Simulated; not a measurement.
**SiH₂O (singlet): wave-function methods side by side, cc-pVDZ**

Aim: climb from Hartree-Fock through coupled cluster for SiH₂O (singlet) at one geometry and basis, and see what each rung misses.

Computed with an electronic-structure code, Gaussian basis. Level: cc-pVDZ, core rule «outside noble gas», up to 6 orbitals frozen.

To be run: UHF; CCSD(T) on RHF; CCSD(T) on UHF; BCCD(T) on RHF; CISD; CCSDT(Q) on RHF; CCSDT(Q) on UHF.

30 further runs of the same task are left out: 6 for a known fault of the program, 8 that didn't finish, 16 set aside as unsound or not needed.

### 1 The system

The geometry is a PBE0/def2-TZVP stationary point (not a proven minimum) of the parent state, kept for this charge and spin.

4 atoms, charge 0, spin multiplicity 1.

Atoms are counted from 1 here; the program's logs count them from 0.

Bond lengths: Si1–O2 1.676 Å, Si1–H3 1.466 Å, Si1–H4 1.466 Å. Angles: O2–Si1–H3 114.7°, O2–Si1–H4 114.7°, H3–Si1–H4 130.6°.

In the tables R marks a restricted determinant and U an unrestricted one; energies count from the table's Hartree-Fock row.

### 2 UHF

in.yaml reads:

```yaml
crystal:
  periodic: [false, false, false]
  atoms:
    - {symbol: Si, position_ang: [0.000000, 0.000000, 0.554993]}
    - {symbol: O, position_ang: [0.000000, 0.000000, -1.121434]}
    - {symbol: H, position_ang: [0.000000, 1.331946, 1.168229]}
    - {symbol: H, position_ang: [0.000000, -1.331946, 1.168229]}
basis:
  gaussian: {orbitals: cc-pVDZ}
magnetization: {spin_polarized: true, initial_magnetization: 0}
hamiltonian: {xc: hf}
output: {orbitals: {seedname: orbitals}}
```

On the command line:

```sh
> dft run in.yaml --threads 1 --pin off --events-out ev --progress --plain --max-ram 2393MiB
```

What it wrote:

```text
Functional definition: HF
  name "HF"
  cite "Fock, Z. Phys. 61, 126 (1930) doi:10.1007/BF01340294"
  parent pbe
  exchange = exact_x
  correlation = 0
398 factors; integrals over basis functions are off by at most 1.0e-3 eV
mean field evaluation 1: about -9923.9534 eV, gradient 3.4e1 eV
mean field evaluation 2: about -9923.9765 eV, gradient 3.4e1 eV
mean field evaluation 4: about -9929.3005 eV, gradient 2.0e0 eV
mean field evaluation 8: about -9929.3506 eV, gradient 1.8e-1 eV
mean field evaluation 16: about -9929.4132 eV, gradient 1.2e0 eV
mean field evaluation 32: about -9929.5841 eV, gradient 3.6e-1 eV
mean field evaluation 64: about -9928.3742 eV, gradient 1.0e-1 eV
mean field evaluation 96: about -9929.5794 eV, gradient 4.6e-1 eV
mean field -9929.59086437 eV, -364.9057337471 hartree, gradient 3.4e-5 eV, S^2 0.577345; 3 other end points of the search recorded, 0 dependent functions left out
reference -9929.59086437 eV, -364.9057337471 hartree; 12, 12 occupied and 30, 30 virtual orbitals, 398 factors
Total energy: -9929.59086437 eV, -364.9057337471 hartree
```

Wall time 1.1 s (1 thread of Arm Neoverse V1, shared host).

From the report: ⟨S²⟩ of the determinant 0.577 (pure singlet: 0.00). The determinant is far from a pure spin state, so its energy mixes those of several spin states (harmless only where they are near-degenerate, as at dissociation).

The unrestricted solution breaks the spin symmetry, so the restricted determinant is unstable here.

### 3 CCSD(T) on RHF

in.yaml: that of step 2 with these lines changed.

```diff
@@ -9,4 +9,3 @@
   gaussian: {orbitals: cc-pVDZ}
-magnetization: {spin_polarized: true, initial_magnetization: 0}
-hamiltonian: {xc: hf}
-output: {orbitals: {seedname: orbitals}}
+magnetization: {spin_polarized: false}
+correlation: {method: ccsd_t, electrons: outside_noble_gas}
```

Launched as before.

What it wrote, shortened:

```text
Functional definition: HF
  name "HF"
  cite "Fock, Z. Phys. 61, 126 (1930) doi:10.1007/BF01340294"
  parent pbe
[...]
398 factors; integrals over basis functions are off by at most 1.0e-3 eV
[...]
mean field -9929.35158919 eV, -364.8969405464 hartree, gradient 3.6e-6 eV, S^2 0.000000; 0 other end points of the search recorded, 0 dependent functions left out; unrestricted orbitals would lower it
6 core orbitals not correlated: weight in the atoms' cores, before any rotation towards them, 1.000 or more for the frozen orbitals, at most 0.000 for the correlated occupied ones
reference -9929.35158919 eV, -364.8969405464 hartree; 6, 6 occupied and 30, 30 virtual orbitals, 398 factors
second order -8.31742384 eV of doubles, -0.00000000 eV of singles
cycle   1  -8.04443588 eV  change    2.7e-1 eV  update   1.5e-1
[...]
cycle  11  -8.62177918 eV  change    2.8e-6 eV  update   5.3e-6
perturbative correction -0.34996771 eV, -0.0128610762 hartree
Total energy: -9938.32333608 eV, -365.2266461635 hartree
```

Run time: 0.45 s. Hardware: 1 thread of Arm Neoverse V1, shared host.

From the report: correlation -8.9717 eV; T1 0.034; largest double amplitude 0.13.

### 4 CCSD(T) on UHF

in.yaml: that of step 3 with these lines changed.

```diff
@@ -9,3 +9,3 @@
   gaussian: {orbitals: cc-pVDZ}
-magnetization: {spin_polarized: false}
+magnetization: {spin_polarized: true, initial_magnetization: 0}
 correlation: {method: ccsd_t, electrons: outside_noble_gas}
```

The command is unchanged.

What it wrote, shortened:

```text
Functional definition: HF
  name "HF"
  cite "Fock, Z. Phys. 61, 126 (1930) doi:10.1007/BF01340294"
  parent pbe
[...]
398 factors; integrals over basis functions are off by at most 1.0e-3 eV
[...]
mean field -9929.59086437 eV, -364.9057337471 hartree, gradient 1.8e-6 eV, S^2 0.577344; 11 other end points of the search recorded, 0 dependent functions left out
determinant -9929.59086437 eV, -364.9057337471 hartree, with singles and doubles -9937.89892986 eV, -365.2110495225 hartree
determinant -9928.37434054 eV, -364.8610273211 hartree, with singles and doubles -9935.38253161 eV, -365.1185735926 hartree
determinant -9926.20404976 eV, -364.7812706060 hartree, with singles and doubles -9933.26855046 eV, -365.0408862182 hartree
determinant -9929.35158919 eV, -364.8969405464 hartree, with singles and doubles -9937.97242826 eV, -365.2137505389 hartree
6 core orbitals not correlated: weight in the atoms' cores, before any rotation towards them, 1.000 or more for the frozen orbitals, at most 0.000 for the correlated occupied ones
reference -9929.59086437 eV, -364.9057337471 hartree; 6, 6 occupied and 30, 30 virtual orbitals, 398 factors
second order -7.02242551 eV of doubles, -0.00000000 eV of singles
cycle   1  -8.31568450 eV  change   -7.6e-3 eV  update   8.9e-3
[...]
cycle  11  -8.37245117 eV  change   -1.7e-6 eV  update   2.3e-6
perturbative correction -0.28381150 eV, -0.0104298803 hartree
Total energy: -9938.24712704 eV, -365.2238455328 hartree
```

Wall time 3 s (1 thread of Arm Neoverse V1, shared host).

From the report: ⟨S²⟩ of the determinant 0.577 (pure singlet: 0.00); correlation -8.6563 eV; T1 0.094; largest double amplitude 0.17. The determinant is far from a pure spin state, so its energy mixes those of several spin states (harmless only where they are near-degenerate, as at dissociation).

### 5 BCCD(T) on RHF

in.yaml: that of step 4 with these lines changed.

```diff
@@ -9,3 +9,3 @@
   gaussian: {orbitals: cc-pVDZ}
-magnetization: {spin_polarized: true, initial_magnetization: 0}
-correlation: {method: ccsd_t, electrons: outside_noble_gas}
+magnetization: {spin_polarized: false}
+correlation: {method: bccd_t, electrons: outside_noble_gas}
```

Same command.

What it wrote, shortened:

```text
Functional definition: HF
  name "HF"
  cite "Fock, Z. Phys. 61, 126 (1930) doi:10.1007/BF01340294"
  parent pbe
[...]
398 factors; integrals over basis functions are off by at most 1.0e-3 eV
[...]
mean field -9929.35158919 eV, -364.8969405464 hartree, gradient 3.6e-6 eV, S^2 0.000000; 0 other end points of the search recorded, 0 dependent functions left out; unrestricted orbitals would lower it
6 core orbitals not correlated: weight in the atoms' cores, before any rotation towards them, 1.000 or more for the frozen orbitals, at most 0.000 for the correlated occupied ones
reference -9929.35158919 eV, -364.8969405464 hartree; 6, 6 occupied and 30, 30 virtual orbitals, 398 factors
second order -8.31742384 eV of doubles, -0.00000000 eV of singles
cycle   1  -7.97892550 eV  change    3.4e-1 eV  update   1.5e-1
[...]
cycle  12  -8.56376860 eV  change   -4.0e-6 eV  update   2.3e-6
perturbative correction -0.40393809 eV, -0.0148444512 hartree
Total energy: -9938.31929589 eV, -365.2264976891 hartree
```

It took 0.57 s on 1 thread of Arm Neoverse V1, shared host.

From the report: correlation -8.9677 eV; largest double amplitude 0.13.

### 6 CISD

in.yaml: that of step 5 with these lines changed.

```diff
@@ -9,3 +9,2 @@
   gaussian: {orbitals: cc-pVDZ}
-magnetization: {spin_polarized: false}
-correlation: {method: bccd_t, electrons: outside_noble_gas}
+correlation: {active_space: {ras: {orbitals: [6, 0, 30], electrons: 12, max_holes: 2, max_particles: 2}, fixed_orbitals: true}}
```

Same command.

What it wrote:

```text
Functional definition: HF
  name "HF"
  cite "Fock, Z. Phys. 61, 126 (1930) doi:10.1007/BF01340294"
  parent pbe
  exchange = exact_x
  correlation = 0
398 factors; integrals over basis functions are off by at most 1.0e-3 eV
mean field evaluation 1: about -9923.9895 eV, gradient 4.7e1 eV
mean field evaluation 2: about -9923.9919 eV, gradient 4.7e1 eV
mean field evaluation 4: about -9929.3074 eV, gradient 2.9e0 eV
mean field evaluation 8: about -9929.3516 eV, gradient 3.3e-3 eV
mean field -9929.35158919 eV, -364.8969405464 hartree, gradient 3.6e-6 eV, S^2 0.000000; 0 other end points of the search recorded, 0 dependent functions left out
reference -9929.35158919 eV, -364.8969405464 hartree; 12, 12 occupied and 30, 30 virtual orbitals, 398 factors
state -9937.21753848 eV, -365.1860088511 hartree
Total energy: -9937.21753848 eV, -365.1860088511 hartree
```

Run time: 0.93 s. Hardware: 1 thread of Arm Neoverse V1, shared host.

From the report: 12,279 determinants.

### 7 CCSDT(Q) on RHF

in.yaml: that of step 6 with these lines changed.

```diff
@@ -9,2 +9,3 @@
   gaussian: {orbitals: cc-pVDZ}
-correlation: {active_space: {ras: {orbitals: [6, 0, 30], electrons: 12, max_holes: 2, max_particles: 2}, fixed_orbitals: true}}
+magnetization: {spin_polarized: false}
+correlation: {method: ccsdt_q, electrons: outside_noble_gas}
```

Same command.

What it wrote, shortened:

```text
Functional definition: HF
  name "HF"
  cite "Fock, Z. Phys. 61, 126 (1930) doi:10.1007/BF01340294"
  parent pbe
[...]
748 factors; integrals over basis functions are off by at most 2.2e-7 eV
[...]
mean field -9929.35166455 eV, -364.8969433160 hartree, gradient 3.6e-6 eV, S^2 0.000000; 0 other end points of the search recorded, 0 dependent functions left out; unrestricted orbitals would lower it
6 core orbitals not correlated: weight in the atoms' cores, before any rotation towards them, 1.000 or more for the frozen orbitals, at most 0.000 for the correlated occupied ones
reference -9929.35166455 eV, -364.8969433160 hartree; 6, 6 occupied and 30, 30 virtual orbitals, 748 factors
second order -8.31745898 eV of doubles, -0.00000000 eV of singles
cycle   1  -8.04443178 eV  change    2.7e-1 eV  update   1.6e-1
[...]
cycle  18  -8.99408040 eV  change    1.5e-7 eV  update   4.5e-7
perturbative correction -0.05122992 eV, -0.0018826647 hartree
Total energy: -9938.39697487 eV, -365.2293523391 hartree
```

It took 5.5 s on 1 thread of Arm Neoverse V1, shared host.

From the report: correlation -9.0453 eV; T1 0.034; largest double amplitude 0.16.

### 8 CCSDT(Q) on UHF

in.yaml: that of step 7 with these lines changed.

```diff
@@ -9,3 +9,3 @@
   gaussian: {orbitals: cc-pVDZ}
-magnetization: {spin_polarized: false}
+magnetization: {spin_polarized: true, initial_magnetization: 0}
 correlation: {method: ccsdt_q, electrons: outside_noble_gas}
```

The command is unchanged.

What it wrote, shortened:

```text
Functional definition: HF
  name "HF"
  cite "Fock, Z. Phys. 61, 126 (1930) doi:10.1007/BF01340294"
  parent pbe
[...]
748 factors; integrals over basis functions are off by at most 2.2e-7 eV
[...]
mean field -9929.59094266 eV, -364.9057366243 hartree, gradient 2.4e-6 eV, S^2 0.577346; 11 other end points of the search recorded, 0 dependent functions left out
determinant -9929.59094266 eV, -364.9057366243 hartree, with singles and doubles -9937.89900138 eV, -365.2110521510 hartree
determinant -9928.37442447 eV, -364.8610304054 hartree, with singles and doubles -9935.38260826 eV, -365.1185764094 hartree
determinant -9926.20413311 eV, -364.7812736690 hartree, with singles and doubles -9933.26863061 eV, -365.0408891636 hartree
determinant -9929.35166455 eV, -364.8969433160 hartree, with singles and doubles -9937.97249867 eV, -365.2137531265 hartree
6 core orbitals not correlated: weight in the atoms' cores, before any rotation towards them, 1.000 or more for the frozen orbitals, at most 0.000 for the correlated occupied ones
reference -9929.59094266 eV, -364.9057366243 hartree; 6, 6 occupied and 30, 30 virtual orbitals, 748 factors
second order -7.02245036 eV of doubles, -0.00000000 eV of singles
cycle   1  -7.38259231 eV  change   -3.6e-1 eV  update   1.3e-1
[...]
cycle  21  -8.75354498 eV  change    6.2e-7 eV  update   3.1e-7
perturbative correction -0.06582734 eV, -0.0024191100 hartree
Total energy: -9938.41031498 eV, -365.2298425791 hartree
```

Wall time 21 s (1 thread of Arm Neoverse V1, shared host); peak memory 0.29 GiB.

From the report: ⟨S²⟩ of the determinant 0.577 (pure singlet: 0.00); correlation -8.8194 eV; T1 0.105; largest double amplitude 0.22. The determinant is far from a pure spin state, so its energy mixes those of several spin states (harmless only where they are near-degenerate, as at dissociation).

### 9 The ladder

No level here is safe as a reference; RCCSDT(Q) serves as a yardstick only. Rows without a time come out of other runs: HF, MP2 and CCSD of CCSD(T), CCSDT of CCSDT(Q).

Differences are taken before rounding.

```
   method  energy from the lowest RHF (meV)  from RCCSDT(Q) (meV)    time
      RHF                               0.0               +9045.4        
      UHF                            -239.3               +8806.1        
     RMP2                           -8317.4                +728.0        
     UMP2                           -7261.7               +1783.7        
     CISD                           -7865.9               +1179.4  0.93 s
    RCCSD                           -8621.8                +423.6        
    UCCSD                           -8611.7                +433.7        
 RCCSD(T)                           -8971.7                 +73.6  0.45 s
 UCCSD(T)                           -8895.5                +149.8     3 s
  BCCD(T)                           -8967.7                 +77.7  0.57 s
   RCCSDT                           -8994.2                 +51.2        
   UCCSDT                           -8992.9                 +52.5        
RCCSDT(Q)                           -9045.4                     0   5.5 s
UCCSDT(Q)                           -9058.7                 -13.3    21 s
```

Among the levels timed on like hardware and quicker than the yardstick, those that no quicker one beats, quickest first: RCCSD(T) (0.45 s, +73.6 meV).

### 10 What came out

```
                      quantity        value
RCCSDT(Q) below the RHF energy   -9.0454 eV
           RMP2 from RCCSDT(Q)   +728.0 meV
           UMP2 from RCCSDT(Q)  +1783.7 meV
          RCCSD from RCCSDT(Q)   +423.6 meV
       RCCSD(T) from RCCSDT(Q)    +73.6 meV
       UCCSD(T) from RCCSDT(Q)   +149.8 meV
      UCCSDT(Q) from RCCSDT(Q)    -13.3 meV
                 T1 diagnostic        0.034
```

**Reading.** RCCSD(T) misses by +73.6 meV, 0.8 % of the correlation energy. CCSD(T) misses by +73.6 meV on the restricted determinant and by +149.8 meV on the unrestricted one; the two need not hold the same state or core. Warnings: restricted reference is unstable; spin contamination; large T1 diagnostic.
